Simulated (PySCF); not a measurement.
**SF4: NMR shifts, electronic excitations and K edges in gas and solvents**

Aim: compute the NMR shifts, electronic excitations and K edges of SF4 (`F[S@TB18](F)(F)F`), and see what a dielectric continuum does where one was used.

The runs use PySCF 2.14.0, with density-fitted response routines of our own; the level of theory stands in each step. All values are computed, except where a source is named. Atoms are numbered from 0 throughout.

**Measured values to compare with.**

NIST CCCBDB Release 22 (SRD 101), experimental dipoles reports, for the gas: dipole moment 0.632 D.

The runs below are set against these values where they give the same quantity.

## 1. The molecule as given

5 atoms, charge 0, multiplicity 1; geometry from: GFN2-xTB. The atoms were then displaced at random by about 0.01 Å, so the start is not that level's minimum.

Bonds of the start (Å): F0–S1 1.64, S1–F2 1.62, S1–F3 1.73, S1–F4 1.69.

## 2. Geometry optimisation at PBE0-D3(BJ)/def2-SVP

Job settings and geometry (Å):

```
{"job": {"xc": "PBE0", "basis": "def2-SVP", "d3": "d3bj", "grid": 1, "shake": 0.01, "kind": "geom"}, "charge": 0, "multiplicity": 1}
F      0.514650    -1.098650     0.707300
S      0.041760    -0.024650    -0.440450
F     -0.636100     1.128380     0.472810
F      1.575730     0.753550    -0.264430
F     -1.462460    -0.792610    -0.513110
```

Started as:

```bash
$ OMP_NUM_THREADS=1 python probes_run.py task.json out
```

One launch serves the whole session: the jobs run in the order shown.

What it wrote:

```text
step   0  E = -796.50823282  max force = 0.029914
step   1  E = -796.51053863  max force = 0.027483
step   2  E = -796.51424707  max force = 0.011267
step   3  E = -796.51498912  max force = 0.011482
step   4  E = -796.51551278  max force = 0.007676
step   5  E = -796.51574684  max force = 0.003765
step   6  E = -796.51590468  max force = 0.000518
step   7  E = -796.51590574  max force = 0.000163
optimisation converged
```

Wall time 12 s (1 thread of Arm Neoverse V1, shared host); peak memory 0.31 GiB.

Relaxation path:

```tsv
step	energy from step 0 (eV)	largest force component (eV/Å)
0	0.0000	1.5382
1	-0.0627	1.4132
2	-0.1637	0.5794
3	-0.1838	0.5904
4	-0.1981	0.3947
5	-0.2045	0.1936
6	-0.2088	0.0266
7	-0.2088	0.0084
```

Distances of close pairs at the start and the end, largest changes first:

```tsv
bond	before (Å)	after (Å)	change (Å)
S1–F3	1.729	1.658	-0.071
F0–S1	1.641	1.581	-0.060
S1–F2	1.620	1.581	-0.039
S1–F4	1.690	1.658	-0.032
```

The next job starts from the end point, and lists it.

```tsv
at the end point	value
point group (found at 0.08 Å tolerance)	C2v
rotational constants (GHz, main isotopes)	6.412, 4.012, 3.144
dipole moment (D)	0.97
```

## 3. Nuclear shieldings: PBE0/pcSseg-1 in cyclohexane

Job settings and geometry (Å):

```
{"job": {"kind": "nmr", "xc": "PBE0", "basis": "pcSseg-1", "solvent": "cyclohexane", "pop": true}, "charge": 0, "multiplicity": 1}
F     -0.381973    -1.188440     0.498196
S      0.142682    -0.023169    -0.433159
F      0.058670     1.216539     0.544445
F      1.655378    -0.311822     0.180455
F     -1.439869     0.273017    -0.830121
```

With the program's defaults for keys left out, this is: GIAO PBE0/pcSseg-1 NMR shielding, non-relativistic, IEF-PCM cyclohexane.

What it wrote:

```text
coarse grid: 5968 points
cycle   1  E = -796.6681771503  dE =  9.614e-01  |g| = 1.064e+00  |ddm| = 2.323e+00
cycle   2  E = -796.3495392772  dE =  3.186e-01  |g| = 1.798e+00  |ddm| = 1.696e+00
cycle   3  E = -796.8624062091  dE = -5.129e-01  |g| = 1.095e-01  |ddm| = 1.023e+00
cycle   4  E = -796.8633551616  dE = -9.490e-04  |g| = 7.916e-02  |ddm| = 9.460e-02
cycle   5  E = -796.8642347955  dE = -8.796e-04  |g| = 1.122e-02  |ddm| = 4.066e-02
cycle   6  E = -796.8642527894  dE = -1.799e-05  |g| = 1.283e-03  |ddm| = 6.224e-03
cycle   7  E = -796.8642531751  dE = -3.858e-07  |g| = 3.018e-04  |ddm| = 1.782e-03
final grid: 58168 points
cycle   8  E = -796.9190245431  dE = -2.447e-05  |g| = 2.229e-03  |ddm| = 1.208e-02
cycle   9  E = -796.9190241997  dE =  3.434e-07  |g| = 2.622e-03  |ddm| = 2.939e-03
cycle  10  E = -796.9190252849  dE = -1.085e-06  |g| = 5.098e-04  |ddm| = 1.778e-03
cycle  11  E = -796.9190253193  dE = -3.440e-08  |g| = 9.791e-05  |ddm| = 2.930e-04
cycle  12  E = -796.9190253205  dE = -1.152e-09  |g| = 6.453e-05  |ddm| = 9.544e-05
cycle  13  E = -796.9190253211  dE = -5.959e-10  |g| = 3.990e-06  |ddm| = 3.009e-05
converged SCF energy = -796.9190253211

GIAO shielding tensors (ppm)
atom      isotropic    diamagn.    paramagn.     s11        s22        s33       span
  0 F      119.054     472.597    -353.543    -32.603     78.508    311.256    343.859
  1 S       -2.230    1038.740   -1040.971   -264.745    103.296    154.758    419.503
  2 F      119.414     472.607    -353.192    -31.811     78.821    311.233    343.044
  3 F       76.936     477.490    -400.554   -104.767     65.154    270.420    375.187
  4 F       76.708     477.510    -400.802   -105.246     64.797    270.572    375.819
```

Run time: 3.9 s. Hardware: 1 thread of Arm Neoverse V1, shared host; peak memory 0.41 GiB.

The references, computed at this level on geometries of the same kind, shield at (ppm): 19F CFCl3 178.6, 33S CS2 496. Their shielding less the atom's gives the shift. The references are single molecules in the same continuum, so shifts against H2O, NH3, PH3, H3PO4 or CFCl3 are not on the usual liquid scales and can be off by tens of ppm. Atoms listed in one row are averaged.

```tsv
atoms	environment	σ (ppm)	δ (ppm)
F3, F4	fluorine bonded to S	76.8	101.7
F0, F2	fluorine bonded to S	119.2	59.3
S1	sulfur bonded to 4 F	-2	498
```

Charges from the same density, by scheme (e):

```tsv
atoms	Mulliken	IAO	Hirshfeld	ESP fit
F0, F2	-0.29	-0.39	-0.08	-0.08
S1	1.39	1.79	0.59	0.72
F3, F4	-0.41	-0.50	-0.21	-0.28
```

Mayer bond orders: F0–S1 0.97, S1–F2 0.97, S1–F3 0.83, S1–F4 0.83.

## 4. Shielding tensors: PBE0/pcSseg-1 in tetrahydrofuran

Job settings and geometry (Å):

```
{"job": {"kind": "nmr", "xc": "PBE0", "basis": "pcSseg-1", "solvent": "tetrahydrofuran", "pop": false}, "charge": 0, "multiplicity": 1}
F     -0.381973    -1.188440     0.498196
S      0.142682    -0.023169    -0.433159
F      0.058670     1.216539     0.544445
F      1.655378    -0.311822     0.180455
F     -1.439869     0.273017    -0.830121
```

With the program's defaults for keys left out, this is: GIAO PBE0/pcSseg-1 NMR shielding, non-relativistic, IEF-PCM tetrahydrofuran.

What it wrote:

```text
coarse grid: 5968 points
cycle   1  E = -796.6748381232  dE =  9.549e-01  |g| = 1.054e+00  |ddm| = 2.323e+00
cycle   2  E = -796.3868305344  dE =  2.880e-01  |g| = 1.740e+00  |ddm| = 1.663e+00
cycle   3  E = -796.8649148455  dE = -4.781e-01  |g| = 1.022e-01  |ddm| = 9.865e-01
cycle   4  E = -796.8657521894  dE = -8.373e-04  |g| = 7.307e-02  |ddm| = 8.767e-02
cycle   5  E = -796.8664957973  dE = -7.436e-04  |g| = 1.116e-02  |ddm| = 3.775e-02
cycle   6  E = -796.8665133247  dE = -1.753e-05  |g| = 1.136e-03  |ddm| = 6.242e-03
cycle   7  E = -796.8665136281  dE = -3.034e-07  |g| = 2.639e-04  |ddm| = 1.585e-03
final grid: 58168 points
cycle   8  E = -796.9212875523  dE = -2.450e-05  |g| = 2.165e-03  |ddm| = 1.205e-02
cycle   9  E = -796.9212872819  dE =  2.704e-07  |g| = 2.491e-03  |ddm| = 2.807e-03
cycle  10  E = -796.9212882547  dE = -9.728e-07  |g| = 4.945e-04  |ddm| = 1.698e-03
cycle  11  E = -796.9212882870  dE = -3.232e-08  |g| = 9.563e-05  |ddm| = 2.884e-04
cycle  12  E = -796.9212882882  dE = -1.146e-09  |g| = 6.070e-05  |ddm| = 9.255e-05
cycle  13  E = -796.9212882887  dE = -5.236e-10  |g| = 3.947e-06  |ddm| = 2.824e-05
converged SCF energy = -796.9212882887

GIAO shielding tensors (ppm)
atom      isotropic    diamagn.    paramagn.     s11        s22        s33       span
  0 F      121.255     472.635    -351.380    -28.731     79.592    312.905    341.635
  1 S       -0.869    1038.618   -1039.488   -264.641    110.283    151.749    416.390
  2 F      121.583     472.643    -351.060    -27.994     79.865    312.878    340.872
  3 F       83.134     477.657    -394.523    -96.074     69.794    275.680    371.754
  4 F       82.929     477.678    -394.748    -96.515     69.460    275.843    372.358
```

Wall time 3.2 s (1 thread of Arm Neoverse V1, shared host); peak memory 0.41 GiB.

This run: δ F3 96.9, F0 58.6, S1 496 ppm (means over like atoms).

## 5. Ultraviolet spectrum: PBE0/def2-SVPD

Job settings and geometry (Å):

```
{"job": {"kind": "uv", "xc": "PBE0", "basis": "def2-SVPD", "dynamic": true, "nstates": 6, "ntriplets": 0}, "charge": 0, "multiplicity": 1}
F     -0.381973    -1.188440     0.498196
S      0.142682    -0.023169    -0.433159
F      0.058670     1.216539     0.544445
F      1.655378    -0.311822     0.180455
F     -1.439869     0.273017    -0.830121
```

Method: TDDFT PBE0/def2-SVPD, vertical, gas phase, core orbitals frozen in the response.

What it wrote:

```text
coarse grid: 5968 points
cycle   1  E = -796.3034945676  dE =  9.279e-01  |g| = 9.762e-01  |ddm| = 2.637e+00
cycle   2  E = -795.9831362933  dE =  3.204e-01  |g| = 1.705e+00  |ddm| = 1.993e+00
cycle   3  E = -796.4812717195  dE = -4.981e-01  |g| = 1.202e-01  |ddm| = 1.205e+00
cycle   4  E = -796.4829041283  dE = -1.632e-03  |g| = 7.250e-02  |ddm| = 1.329e-01
cycle   5  E = -796.4837287979  dE = -8.247e-04  |g| = 1.497e-02  |ddm| = 5.357e-02
cycle   6  E = -796.4837665943  dE = -3.780e-05  |g| = 9.429e-04  |ddm| = 1.099e-02
cycle   7  E = -796.4837668695  dE = -2.752e-07  |g| = 2.940e-04  |ddm| = 1.761e-03
final grid: 58168 points
cycle   8  E = -796.5678455541  dE = -1.274e-05  |g| = 1.945e-03  |ddm| = 2.287e-02
cycle   9  E = -796.5678457016  dE = -1.475e-07  |g| = 1.750e-03  |ddm| = 3.092e-03
cycle  10  E = -796.5678462308  dE = -5.292e-07  |g| = 6.214e-04  |ddm| = 1.825e-03
cycle  11  E = -796.5678462924  dE = -6.162e-08  |g| = 6.621e-05  |ddm| = 4.149e-04
cycle  12  E = -796.5678462931  dE = -7.062e-10  |g| = 4.593e-05  |ddm| = 9.675e-05
cycle  13  E = -796.5678462934  dE = -3.454e-10  |g| = 4.679e-06  |ddm| = 3.174e-05
converged SCF energy = -796.5678462934

Static polarisability (au): isotropic 28.770, principal 24.120 27.944 34.247

Singlet excitations
state   eV       nm        f      main configurations
  1   6.4532    192.1   0.04154   H->L 0.98
  2   7.9180    156.6   0.00013   H-2->L 0.98
  3   7.9282    156.4   0.00943   H-1->L 0.95
  4   7.9810    155.3   0.03874   H->L+1 0.97
  5   8.5206    145.5   0.00161   H-4->L 0.99
  6   8.6470    143.4   0.00010   H-3->L 0.94
```

Wall time 8.9 s (1 thread of Arm Neoverse V1, shared host); peak memory 0.49 GiB.

The orbitals next to the gap, with their largest atomic shares:

```tsv
orbital	eV	atoms
HOMO−3	-12.64	F3 44 %, F4 43 %, F0 6 %
HOMO−2	-12.32	F4 34 %, F3 34 %, F2 15 %
HOMO−1	-12.12	F4 35 %, F3 34 %, F0 15 %
HOMO	-10.23	S1 33 %, F4 29 %, F3 29 %
LUMO	-2.48	S1 58 %, F0 14 %, F2 14 %
LUMO+1	-0.45	S1 42 %, F2 20 %, F0 20 %
LUMO+2	0.70	S1 74 %, F2 7 %, F0 7 %
```

With each of the 6 states as a Gaussian band of 0.4 eV half-width at 1/e, the curve within the window shown has maxima at 193 nm (ε 1,700), 156 nm (ε 2,000) L/(mol cm). Beyond the last state computed it falls off for lack of states. The curve at chosen wavelengths:

nm, ε (L/mol/cm) and a bar:
```
      139         28 
      142         91 #
      145        268 ####
      148        678 ##########
      151       1308 ####################
      154       1846 #############################
      157       1924 ##############################
      159       1692 ##########################
      162       1127 #################
      165        596 #########
      168        262 ####
      171        118 #
      174        114 #
      177        231 ###
      180        473 #######
      183        825 #############
      186       1216 ###################
      189       1534 ########################
      192       1678 ##########################
      194       1658 ##########################
      197       1472 #######################
      200       1171 ##################
      203        842 #############
      206        552 ########
      209        333 #####
      212        187 ###
```

Leading natural transition orbitals of singlet state 1: the hole lies on F3, F4 about 34 % each; S1 27 %; the particle on S1 60 %; F0, F2 about 14 % each; F3, F4 about 6 % each.

Ground-state properties from the same run:

```tsv
property	computed	measured
dipole moment (D)	0.83	0.63
polarisability (Å³)	4.26	–
HOMO–LUMO gap (eV)	7.75	–
−ε(HOMO) (eV)	10.23	–
C6 with itself (au)	446	–
```

Measured: gas; NIST CCCBDB Release 22 (SRD 101), experimental dipoles.

The fields below are evaluated on a grid from the run's orbitals.

Frontier orbitals at PBE0/def2-SVPD, with the share of their density that lies nearest to each atom:

```tsv
orbital	energy (eV)	lies on
HOMO	-10.23	S1 38 %; F3, F4 about 27 % each
LUMO	-2.48	S1 62 %; F0, F2 about 14 % each
```

ELF in a plane through or near 3 of the atoms.

Ten even steps from '0' (0.00) to '9' (0.86):
```
0000000000000000000000000000
0000000000000000000000000000
0000000000000000000000000000
0000000000000000000000000000
0000000000001221000000000000
0000000000013333100000000000
0000000110012332100110000000
0000024564113443114654200000
0000147999644334469997410000
0000258945851991585598520000
0000258966851992596698520000
0000147999744224479997410000
0000024565113443114654200000
0000000110012332100110000000
0000000000013332100000000000
0000000000001221000000000000
0000000000000000000000000000
0000000000000000000000000000
0000000000000000000000000000
0000000000000000000000000000
```
The map spans 8.5 Å across and 7.6 Å up, centred on the molecule. Atoms in the plane (x, y in Å): S1 (0.0, 0.0), F3 (-1.7, 0.0), F4 (1.7, 0.0).

On the surface of density 0.002 e/bohr³ the electrostatic potential runs, from the 1st to the 99th percentile, from -0.58 V near F4 to 1.97 V near S1.

(Part 1 of 2 ends here.)
